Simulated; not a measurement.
# Computed properties of CuI

CuI:
```
CELL_PARAMETERS angstrom
      4.14555     0.00000     0.00000
      0.00000     8.29110     0.00000
     -4.14558     0.00000     5.86014
ATOMIC_POSITIONS crystal
  Cu 0.73145 0.62505 0.26818
  Cu 0.73145 0.37495 0.76818
  Cu 0.73211 0.12500 0.26827
  Cu 0.73211 0.87500 0.76827
  I  0.98162 0.62498 0.01823
  I  0.98162 0.37502 0.51823
  I  0.98194 0.12499 0.01824
  I  0.98194 0.87501 0.51824
```

Space group F-43m (No. 216), zinc blende; conventional cell a = b = c = 5.8618 Å, α = β = γ = 90.00°.

Method: LDA (plane waves, PAW). Structure relaxed to zero pressure with the same functional. Other levels are named where they apply.

### Cell and energy

- Volume per atom: 25.18 Å³
- Density: 6.28 g/cm³
- Formation energy from the elements (no fitted shifts): -109 meV/atom

### Electronic structure

* **Band gap**: 1.22 eV (direct)
* **Valence-band maximum**: at Γ
* **Conduction-band minimum**: at Γ
* **Electron effective mass**: 0.14 mₑ (isotropic)

### Phonons

* **Highest zone-centre frequency (without LO–TO term)**: 169 cm⁻¹
* **Zone-centre stability**: no imaginary mode at Γ

Measured values beside these (the calculation is for a static lattice, so differences also hold thermal and zero-point effects unless the basis says static lattice):

| quantity | measured | LDA | basis and source |
|---|---|---|---|
| gap (eV) | 3.12 | 1.22 (no spin–orbit coupling) | temperature not stated; as given in arXiv:2211.14644 |
| a (Å) | 6.053 | 5.862 | temperature not stated; as given in arXiv:2305.18931 |
| ΔH_f (eV/atom) | -0.35 | -0.11 | room temperature; 298 K; as given in Amanda Wang, Ryan Kingsbury, Matthew McDermott et al., Scientific Reports (2021), doi:10.1038/s41598-021-94550-5 |

The LDA relaxation kept the symmetry of its start. No spin polarisation was allowed. Point labels and valley counts follow the cell and symmetry of the run, lower than the named group. The references are the lowest solids computed at this level, not always the standard phases. Spin–orbit coupling is left out wherever it is not named.

Potentials: the later of the program's two PAW sets.
